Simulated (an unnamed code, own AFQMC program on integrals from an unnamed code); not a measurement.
**CHSi (quartet): quantum Monte Carlo beside coupled cluster at angle Si1–C2–H3 = 155.7°, cc-pVDZ**

How near does AFQMC come to the top of the ladder for CHSi (quartet)?

Program: unnamed code, Gaussian basis, and an in-house AFQMC program on its integrals; all values are calculated. Level of theory: cc-pVDZ, frozen cores. These are calculated values, not measurements.

To be run: PBE (unrestricted); r2SCAN (unrestricted); PBE0 (unrestricted); B3LYP (unrestricted); wB97M-V (unrestricted); B2PLYP (unrestricted); CCSD(T) on UHF; CCSDT(Q) on UHF; Phaseless AFQMC, CISD trial on UHF; Phaseless AFQMC, CISD trial on UHF; Phaseless AFQMC, single-determinant trial on UHF.

7 further runs of the same task are left out: 7 that didn't finish.

## (1) The geometry

The geometry derives from a PBE0/def2-TZVP stationary point (not a proven minimum). One angle is set to the value named; bond lengths are kept.

3 atoms, charge 0, spin multiplicity 4.

Atoms are counted from 1 here; the program's logs count them from 0.

Bond lengths: Si1–C2 1.893 Å, C2–H3 1.096 Å. Angles: Si1–C2–H3 155.7°.

## (2) PBE (unrestricted)

The input, in.yaml:

```yaml
crystal:
  periodic: [false, false, false]
  atoms:
    - {symbol: Si, position_ang: [0.000000, -0.328332, 1.567631]}
    - {symbol: C, position_ang: [0.000000, -0.115915, -0.312937]}
    - {symbol: H, position_ang: [0.000000, 0.444248, -1.254693]}
basis:
  gaussian: {orbitals: cc-pVDZ}
magnetization: {spin_polarized: true, initial_magnetization: 3}
hamiltonian: {xc: {name: PBE}}
output: {orbitals: {seedname: orbitals}}
```

Command:

```sh
> dft run in.yaml --threads 1 --pin off --events-out ev --progress --plain --max-ram 1382MiB
```

Standard output:

```text
Functional definition: PBE
  name "PBE"
  cite "Perdew, Burke & Ernzerhof, Phys. Rev. Lett. 77, 3865 (1996) doi:10.1103/PhysRevLett.77.3865"
  parent pbe
  parameter kappa = 0.804
  parameter beta = 0.06672455060314922
  exchange = pbe_x(kappa = kappa, mu = beta*pi^2/3)
  correlation = pbe_c(beta = beta)
362 factors; integrals over basis functions are off by at most 7.5e-4 eV
mean field evaluation 1: about -8916.0382 eV, gradient 2.1e1 eV
mean field evaluation 2: about -8905.7057 eV, gradient 3.9e1 eV
mean field evaluation 4: about -8918.9496 eV, gradient 3.1e0 eV
mean field evaluation 8: about -8919.0402 eV, gradient 3.6e-2 eV
mean field evaluation 16: about -8919.0402 eV, gradient 3.4e-5 eV
mean field evaluation 32: about -8918.9121 eV, gradient 1.1e-3 eV
mean field evaluation 64: about -8918.5864 eV, gradient 5.9e0 eV
mean field -8919.04018439 eV, -327.7686812336 hartree, gradient 2.8e-6 eV, S^2 3.762002; 11 other end points of the search recorded, 0 dependent functions left out
reference -8919.04020933 eV, -327.7686821502 hartree; 12, 9 occupied and 25, 28 virtual orbitals, 362 factors
Total energy: -8919.04020933 eV, -327.7686821502 hartree
```

Wall time 3.1 s (1 thread of Arm Neoverse V2, shared host).

From the report: ⟨S²⟩ of the determinant 3.762 (pure quartet: 3.75).

## (3) r2SCAN (unrestricted)

in.yaml, as its differences from that of step 2:

```diff
@@ -9,3 +9,2 @@
 magnetization: {spin_polarized: true, initial_magnetization: 3}
-hamiltonian: {xc: {name: PBE}}
-output: {orbitals: {seedname: orbitals}}
+hamiltonian: {xc: {name: r2SCAN}}
```

Same command.

Standard output:

```text
Functional definition: r2SCAN
  name "r2SCAN"
  cite "Furness, Kaplan, Ning, Perdew & Sun, J. Phys. Chem. Lett. 11, 8208 (2020) doi:10.1021/acs.jpclett.0c02405"
  cite "Furness, Kaplan, Ning, Perdew & Sun, J. Phys. Chem. Lett. 11, 9248 (2020) doi:10.1021/acs.jpclett.0c03077"
  parent r2scan
  parameter k0 = 0.174
  parameter k1 = 0.065
  parameter a1 = 4.9479
  exchange = r2scan_x(k0 = k0, k1 = k1, a1 = a1)
  correlation = r2scan_c
362 factors; integrals over basis functions are off by at most 7.5e-4 eV
mean field evaluation 1: about -8920.9701 eV, gradient 1.8e1 eV
mean field evaluation 2: about -8915.8413 eV, gradient 3.0e1 eV
mean field evaluation 4: about -8923.1906 eV, gradient 8.8e-1 eV
mean field evaluation 8: about -8923.1989 eV, gradient 2.4e-2 eV
mean field evaluation 16: about -8923.1989 eV, gradient 2.9e-5 eV
mean field evaluation 32: about -8923.0900 eV, gradient 3.2e-1 eV
mean field -8923.19892858 eV, -327.9215122638 hartree, gradient 1.1e-6 eV, S^2 3.774114; 5 other end points of the search recorded, 0 dependent functions left out
reference -8923.19893716 eV, -327.9215125792 hartree; 12, 9 occupied and 25, 28 virtual orbitals, 362 factors
Total energy: -8923.19893716 eV, -327.9215125792 hartree
```

Run time: 3.8 s. Hardware: 1 thread of Arm Neoverse V2, shared host.

From the report: ⟨S²⟩ of the determinant 3.774 (pure quartet: 3.75).

## (4) PBE0 (unrestricted)

in.yaml, as its differences from that of step 3:

```diff
@@ -9,2 +9,3 @@
 magnetization: {spin_polarized: true, initial_magnetization: 3}
-hamiltonian: {xc: {name: r2SCAN}}
+hamiltonian: {xc: {name: PBE0}}
+output: {orbitals: {seedname: orbitals}}
```

Same command.

Standard output:

```text
Functional definition: PBE0
  name "PBE0"
  cite "Adamo & Barone, J. Chem. Phys. 110, 6158 (1999) doi:10.1063/1.478522"
  cite "Perdew, Burke & Ernzerhof, Phys. Rev. Lett. 77, 3865 (1996) doi:10.1103/PhysRevLett.77.3865"
  parent pbe
  parameter a = 0.25
  parameter kappa = 0.804
  parameter beta = 0.06672455060314922
  exchange = (1 - a)*pbe_x(kappa = kappa, mu = beta*pi^2/3) + a*exact_x
  correlation = pbe_c(beta = beta)
362 factors; integrals over basis functions are off by at most 7.5e-4 eV
mean field evaluation 1: about -8918.4193 eV, gradient 1.5e1 eV
mean field evaluation 2: about -8917.4621 eV, gradient 1.9e1 eV
mean field evaluation 4: about -8919.9124 eV, gradient 4.5e-1 eV
mean field evaluation 8: about -8919.9728 eV, gradient 7.4e-2 eV
mean field evaluation 16: about -8919.9731 eV, gradient 1.3e-4 eV
mean field evaluation 32: about -8919.7473 eV, gradient 1.7e0 eV
mean field -8919.97309904 eV, -327.8029652148 hartree, gradient 2.5e-6 eV, S^2 3.766205; 2 other end points of the search recorded, 0 dependent functions left out
reference -8919.97311824 eV, -327.8029659203 hartree; 12, 9 occupied and 25, 28 virtual orbitals, 362 factors
Total energy: -8919.97311824 eV, -327.8029659203 hartree
```

Wall time 1.4 s (1 thread of Arm Neoverse V2, shared host).

From the report: ⟨S²⟩ of the determinant 3.766 (pure quartet: 3.75).

## (5) B3LYP (unrestricted)

in.yaml, as its differences from that of step 4:

```diff
@@ -9,3 +9,2 @@
 magnetization: {spin_polarized: true, initial_magnetization: 3}
-hamiltonian: {xc: {name: PBE0}}
-output: {orbitals: {seedname: orbitals}}
+hamiltonian: {xc: {name: B3LYP}}
```

Same command.

Standard output:

```text
Functional definition: B3LYP
  name "B3LYP"
  cite "Stephens, Devlin, Chabalowski & Frisch, J. Phys. Chem. 98, 11623 (1994) doi:10.1021/j100096a001"
  cite "Becke, Phys. Rev. A 38, 3098 (1988) doi:10.1103/PhysRevA.38.3098"
  cite "Lee, Yang & Parr, Phys. Rev. B 37, 785 (1988) doi:10.1103/PhysRevB.37.785"
  cite "Vosko, Wilk & Nusair, Can. J. Phys. 58, 1200 (1980) doi:10.1139/p80-159"
  parameter a0 = 0.2
  parameter ax = 0.72
  parameter ac = 0.81
  exchange = (1 - a0 - ax)*slater_x + ax*b88_x + a0*exact_x
  correlation = (1 - ac)*vwn_rpa_c + ac*lyp_c
362 factors; integrals over basis functions are off by at most 7.5e-4 eV
mean field evaluation 1: about -8923.1557 eV, gradient 1.7e1 eV
mean field evaluation 2: about -8920.8871 eV, gradient 2.4e1 eV
mean field evaluation 4: about -8925.0528 eV, gradient 5.6e-1 eV
mean field evaluation 8: about -8925.1017 eV, gradient 6.2e-2 eV
mean field evaluation 16: about -8925.1019 eV, gradient 9.9e-5 eV
mean field evaluation 32: about -8924.9701 eV, gradient 1.3e-5 eV
mean field -8925.10185619 eV, -327.9914435638 hartree, gradient 2.0e-6 eV, S^2 3.761749; 4 other end points of the search recorded, 0 dependent functions left out
reference -8925.10202138 eV, -327.9914496342 hartree; 12, 9 occupied and 25, 28 virtual orbitals, 362 factors
Total energy: -8925.10202138 eV, -327.9914496342 hartree
```

It took 2.4 s on 1 thread of Arm Neoverse V2, shared host.

From the report: ⟨S²⟩ of the determinant 3.762 (pure quartet: 3.75).

## (6) wB97M-V (unrestricted)

in.yaml, as its differences from that of step 5:

```diff
@@ -9,2 +9,3 @@
 magnetization: {spin_polarized: true, initial_magnetization: 3}
-hamiltonian: {xc: {name: B3LYP}}
+hamiltonian: {xc: {name: wB97M-V}}
+output: {orbitals: {seedname: orbitals}}
```

The command is unchanged.

Standard output:

```text
Functional definition: wB97M-V
  name "wB97M-V"
  cite "Mardirossian & Head-Gordon, J. Chem. Phys. 144, 214110 (2016) doi:10.1063/1.4952647"
  cite "Becke, J. Chem. Phys. 107, 8554 (1997) doi:10.1063/1.475007"
  cite "Vydrov & Van Voorhis, J. Chem. Phys. 133, 244103 (2010) doi:10.1063/1.3521275"
  # Of w^i u^j: cxij and so on, Table III.
  parameter omega = 0.3/bohr
  parameter cx = 0.15
  parameter cx01 = 1.007
  parameter cx10 = 0.259
  parameter css00 = 0.443
  parameter css04 = -1.437
  parameter css10 = -4.535
  parameter css20 = -3.390
  parameter css43 = 4.278
  parameter cos00 = 1.000
  parameter cos10 = 1.358
  parameter cos20 = 2.924
  parameter cos21 = -8.812
  parameter cos60 = -1.390
  parameter cos61 = 9.142
  parameter b = 6.0
  parameter c = 0.01
  gx(w, u) = 1 - cx + cx01*u + cx10*w
  gss(w, u) = css00 + css04*u^4 + css10*w + css20*w^2 + css43*w^4*u^3
  gos(w, u) = cos00 + cos10*w + (cos20 + cos21*u)*w^2 + (cos60 + cos61*u)*w^6
  exchange = spin_sum(e_x_unif_sr(omega)*gx(b97_w, b97_u_x)) + cx*exact_x_sr(omega) + exact_x_lr(omega)
  correlation = spin_sum(e_c_pw_mod_same_spin*gss(b97_w, b97_u_same))
      + integral(e_c_pw_mod_opposite_spin*gos(b97_w_opposite, b97_u_opposite)) + vv10(b, c)
362 factors; integrals over basis functions are off by at most 7.5e-4 eV
122 factors; integrals over basis functions are off by at most 1.1e-5 eV
mean field evaluation 1: about -8922.7122 eV, gradient 1.0e1 eV
mean field evaluation 2: about -8923.1522 eV, gradient 6.8e0 eV
mean field evaluation 4: about -8923.4785 eV, gradient 4.2e-1 eV
mean field evaluation 8: about -8923.5248 eV, gradient 9.5e-2 eV
mean field evaluation 16: about -8923.5255 eV, gradient 2.8e-4 eV
mean field evaluation 32: about -8923.5255 eV, gradient 6.0e-6 eV
mean field -8923.52549701 eV, -327.9335134325 hartree, gradient 6.0e-6 eV, S^2 3.756781; 1 other end points of the search recorded, 0 dependent functions left out
reference -8923.52552447 eV, -327.9335144413 hartree; 12, 9 occupied and 25, 28 virtual orbitals, 362 factors
Total energy: -8923.52552447 eV, -327.9335144413 hartree
```

Run time: 6 s. Hardware: 1 thread of Arm Neoverse V2, shared host.

From the report: ⟨S²⟩ of the determinant 3.757 (pure quartet: 3.75).

## (7) B2PLYP (unrestricted)

in.yaml, as its differences from that of step 6:

```diff
@@ -9,3 +9,3 @@
 magnetization: {spin_polarized: true, initial_magnetization: 3}
-hamiltonian: {xc: {name: wB97M-V}}
-output: {orbitals: {seedname: orbitals}}
+hamiltonian: {xc: {name: B2PLYP}}
+correlation: {electrons: outside_noble_gas}
```

Launched as before.

Standard output:

```text
Functional definition: B2PLYP
  name "B2PLYP"
  cite "Grimme, J. Chem. Phys. 124, 034108 (2006) doi:10.1063/1.2148954"
  cite "Becke, Phys. Rev. A 38, 3098 (1988) doi:10.1103/PhysRevA.38.3098"
  cite "Lee, Yang & Parr, Phys. Rev. B 37, 785 (1988) doi:10.1103/PhysRevB.37.785"
  parameter a = 0.53
  parameter c = 0.27
  exchange = (1 - a)*b88_x + a*exact_x
  correlation = (1 - c)*lyp_c + c*(mp2_os + mp2_ss)
362 factors; integrals over basis functions are off by at most 7.5e-4 eV
mean field evaluation 1: about -8917.6804 eV, gradient 1.1e1 eV
mean field evaluation 2: about -8917.7100 eV, gradient 1.1e1 eV
mean field evaluation 4: about -8918.6136 eV, gradient 1.2e0 eV
mean field evaluation 8: about -8918.6538 eV, gradient 6.1e-2 eV
mean field evaluation 16: about -8918.6540 eV, gradient 1.4e-4 eV
mean field evaluation 32: about -8918.6050 eV, gradient 1.9e-1 eV
mean field -8918.65399425 eV, -327.7544890077 hartree, gradient 4.3e-6 eV, S^2 3.771079; 4 other end points of the search recorded, 0 dependent functions left out
6 core orbitals not correlated: weight in the atoms' cores, before any rotation towards them, 1.000 or more for the frozen orbitals, at most 0.000 for the correlated occupied ones
reference -8918.65410124 eV, -327.7544929398 hartree; 6, 3 occupied and 25, 28 virtual orbitals, 362 factors
second order -4.89914504 eV of doubles, -0.00000000 eV of singles
Total energy: -8919.97687040 eV, -327.8031038098 hartree
```

Run time: 1.8 s. Hardware: 1 thread of Arm Neoverse V2, shared host.

From the report: ⟨S²⟩ of the determinant 3.771 (pure quartet: 3.75).

## (8) CCSD(T) on UHF

in.yaml, as its differences from that of step 7:

```diff
@@ -9,3 +9,2 @@
 magnetization: {spin_polarized: true, initial_magnetization: 3}
-hamiltonian: {xc: {name: B2PLYP}}
-correlation: {electrons: outside_noble_gas}
+correlation: {method: ccsd_t, electrons: outside_noble_gas, hamiltonian_folder: ham}
```

Launched as before.

Standard output:

```text
Functional definition: HF
  name "HF"
  cite "Fock, Z. Phys. 61, 126 (1930) doi:10.1007/BF01340294"
  parent pbe
  exchange = exact_x
  correlation = 0
362 factors; integrals over basis functions are off by at most 7.5e-4 eV
mean field evaluation 1: about -8903.0326 eV, gradient 8.7e0 eV
mean field evaluation 2: about -8903.0348 eV, gradient 8.7e0 eV
mean field evaluation 4: about -8904.0075 eV, gradient 1.5e0 eV
mean field evaluation 8: about -8904.0847 eV, gradient 1.5e-1 eV
mean field evaluation 16: about -8904.0512 eV, gradient 8.0e-1 eV
mean field evaluation 32: about -8904.0859 eV, gradient 4.9e-6 eV
mean field evaluation 64: about -8903.0737 eV, gradient 4.8e0 eV
mean field evaluation 96: about -8903.9875 eV, gradient 9.7e-3 eV
mean field evaluation 128: about -8901.7339 eV, gradient 7.7e-4 eV
mean field evaluation 160: about -8900.7290 eV, gradient 1.7e0 eV
mean field evaluation 192: about -8901.3185 eV, gradient 2.9e0 eV
mean field evaluation 224: about -8900.7101 eV, gradient 7.9e-1 eV
mean field evaluation 256: about -8901.8543 eV, gradient 1.2e-1 eV
mean field evaluation 288: about -8900.9062 eV, gradient 9.6e-2 eV
mean field evaluation 320: about -8901.4830 eV, gradient 2.5e-2 eV
mean field -8904.08586795 eV, -327.2191202410 hartree, gradient 4.5e-6 eV, S^2 3.798498; 15 other end points of the search recorded, 0 dependent functions left out
determinant -8904.08586795 eV, -327.2191202410 hartree, with singles and doubles -8908.86755052 eV, -327.3948438344 hartree
determinant -8903.98747276 eV, -327.2155042844 hartree, with singles and doubles -8908.73404447 eV, -327.3899375774 hartree
determinant -8902.10160983 eV, -327.1462001000 hartree, with singles and doubles -8906.94066962 eV, -327.3240322673 hartree
determinant -8901.85341110 eV, -327.1370789649 hartree, with singles and doubles -8906.93234515 eV, -327.3237263488 hartree
determinant -8901.73387971 eV, -327.1326862675 hartree, with singles and doubles -8906.55072561 eV, -327.3097020893 hartree
determinant -8901.48534392 eV, -327.1235527457 hartree, with singles and doubles -8907.01045024 eV, -327.3265966577 hartree
determinant -8900.90670087 eV, -327.1022880058 hartree, with singles and doubles -8906.11768380 eV, -327.2937880963 hartree
determinant -8900.80335636 eV, -327.0984901652 hartree, with singles and doubles -8905.98396898 eV, -327.2888741672 hartree
determinant -8904.08586795 eV, -327.2191202410 hartree, with singles and doubles -8908.86807464 eV, -327.3948630955 hartree
determinant -8903.98747276 eV, -327.2155042844 hartree, with singles and doubles -8908.73610063 eV, -327.3900131401 hartree
6 core orbitals not correlated: weight in the atoms' cores, before any rotation towards them, 1.000 or more for the frozen orbitals, at most 0.000 for the correlated occupied ones
reference -8904.08586795 eV, -327.2191202410 hartree; 6, 3 occupied and 25, 28 virtual orbitals, 362 factors
second order -3.80810989 eV of doubles, -0.00000000 eV of singles
cycle   1  -4.78220682 eV  change   -1.3e-7 eV  update   2.4e-6
perturbative correction -0.12931864 eV, -0.0047523724 hartree
Total energy: -8908.99739341 eV, -327.3996154727 hartree
```

Run time: 2.5 s. Hardware: 1 thread of Arm Neoverse V2, shared host.

From the report: ⟨S²⟩ of the determinant 3.798 (pure quartet: 3.75); correlation -4.9115 eV; T1 0.024; largest double amplitude 0.06.

This run also writes the integrals to the folder ham.

## (9) CCSDT(Q) on UHF

in.yaml, as its differences from that of step 8:

```diff
@@ -9,2 +9,2 @@
 magnetization: {spin_polarized: true, initial_magnetization: 3}
-correlation: {method: ccsd_t, electrons: outside_noble_gas, hamiltonian_folder: ham}
+correlation: {method: ccsdt_q, electrons: outside_noble_gas}
```

The command is unchanged.

Standard output:

```text
Functional definition: HF
  name "HF"
  cite "Fock, Z. Phys. 61, 126 (1930) doi:10.1007/BF01340294"
  parent pbe
  exchange = exact_x
  correlation = 0
671 factors; integrals over basis functions are off by at most 1.4e-7 eV
mean field evaluation 1: about -8903.0324 eV, gradient 8.7e0 eV
mean field evaluation 2: about -8903.0348 eV, gradient 8.7e0 eV
mean field evaluation 4: about -8904.0076 eV, gradient 1.5e0 eV
mean field evaluation 8: about -8904.0848 eV, gradient 1.5e-1 eV
mean field evaluation 16: about -8904.0511 eV, gradient 8.0e-1 eV
mean field evaluation 32: about -8904.0859 eV, gradient 4.9e-6 eV
mean field evaluation 64: about -8903.0847 eV, gradient 4.8e0 eV
mean field evaluation 96: about -8903.9875 eV, gradient 9.7e-3 eV
mean field evaluation 128: about -8901.7339 eV, gradient 7.7e-4 eV
mean field evaluation 160: about -8900.7290 eV, gradient 1.7e0 eV
mean field evaluation 192: about -8901.3185 eV, gradient 2.9e0 eV
mean field evaluation 224: about -8900.7101 eV, gradient 7.9e-1 eV
mean field evaluation 256: about -8901.8543 eV, gradient 1.2e-1 eV
mean field evaluation 288: about -8900.9062 eV, gradient 9.6e-2 eV
mean field evaluation 320: about -8901.4829 eV, gradient 2.5e-2 eV
mean field -8904.08590406 eV, -327.2191215680 hartree, gradient 4.5e-6 eV, S^2 3.798498; 15 other end points of the search recorded, 0 dependent functions left out
determinant -8904.08590406 eV, -327.2191215680 hartree, with singles and doubles -8908.86759190 eV, -327.3948453550 hartree
determinant -8903.98750998 eV, -327.2155056523 hartree, with singles and doubles -8908.73408608 eV, -327.3899391067 hartree
determinant -8902.10165336 eV, -327.1462016997 hartree, with singles and doubles -8906.94069576 eV, -327.3240332281 hartree
determinant -8901.85345082 eV, -327.1370804246 hartree, with singles and doubles -8906.93237384 eV, -327.3237274030 hartree
determinant -8901.73392036 eV, -327.1326877612 hartree, with singles and doubles -8906.55075500 eV, -327.3097031695 hartree
determinant -8901.48537876 eV, -327.1235540258 hartree, with singles and doubles -8907.01047760 eV, -327.3265976632 hartree
determinant -8900.90674546 eV, -327.1022896445 hartree, with singles and doubles -8906.11772444 eV, -327.2937895898 hartree
determinant -8900.80340306 eV, -327.0984918811 hartree, with singles and doubles -8905.98401235 eV, -327.2888757612 hartree
determinant -8904.08590406 eV, -327.2191215680 hartree, with singles and doubles -8908.86811602 eV, -327.3948646160 hartree
determinant -8903.98750998 eV, -327.2155056523 hartree, with singles and doubles -8908.73614239 eV, -327.3900146746 hartree
6 core orbitals not correlated: weight in the atoms' cores, before any rotation towards them, 1.000 or more for the frozen orbitals, at most 0.000 for the correlated occupied ones
reference -8904.08590406 eV, -327.2191215680 hartree; 6, 3 occupied and 25, 28 virtual orbitals, 671 factors
second order -3.80812259 eV of doubles, -0.00000000 eV of singles
cycle   1  -4.46030424 eV  change   -6.5e-1 eV  update   7.7e-2
cycle   2  -4.87276730 eV  change   -4.1e-1 eV  update   3.8e-2
cycle   3  -4.93259094 eV  change   -6.0e-2 eV  update   1.8e-2
cycle   4  -4.93543643 eV  change   -2.8e-3 eV  update   9.1e-3
cycle   5  -4.94076544 eV  change   -5.3e-3 eV  update   4.6e-3
cycle   6  -4.94202308 eV  change   -1.3e-3 eV  update   2.9e-3
cycle   7  -4.94260907 eV  change   -5.9e-4 eV  update   1.8e-3
cycle   8  -4.94410174 eV  change   -1.5e-3 eV  update   1.1e-3
cycle   9  -4.94403822 eV  change    6.4e-5 eV  update   6.5e-4
cycle  10  -4.94370041 eV  change    3.4e-4 eV  update   3.5e-4
cycle  11  -4.94385331 eV  change   -1.5e-4 eV  update   2.1e-4
cycle  12  -4.94390721 eV  change   -5.4e-5 eV  update   1.3e-4
cycle  13  -4.94400767 eV  change   -1.0e-4 eV  update   7.2e-5
cycle  14  -4.94396052 eV  change    4.7e-5 eV  update   4.3e-5
cycle  15  -4.94390434 eV  change    5.6e-5 eV  update   2.3e-5
cycle  16  -4.94389681 eV  change    7.5e-6 eV  update   1.2e-5
cycle  17  -4.94390247 eV  change   -5.7e-6 eV  update   8.0e-6
cycle  18  -4.94390979 eV  change   -7.3e-6 eV  update   4.8e-6
cycle  19  -4.94391203 eV  change   -2.2e-6 eV  update   2.9e-6
cycle  20  -4.94391081 eV  change    1.2e-6 eV  update   1.5e-6
cycle  21  -4.94390973 eV  change    1.1e-6 eV  update   8.1e-7
cycle  22  -4.94390966 eV  change    7.3e-8 eV  update   4.4e-7
perturbative correction -0.00794055 eV, -0.0002918097 hartree
Total energy: -8909.03775426 eV, -327.4010987065 hartree
```

Wall time 11 s (1 thread of Arm Neoverse V2, shared host).

From the report: ⟨S²⟩ of the determinant 3.798 (pure quartet: 3.75); correlation -4.9519 eV; T1 0.026; largest double amplitude 0.07.

(Part 1 of 2 ends here.)
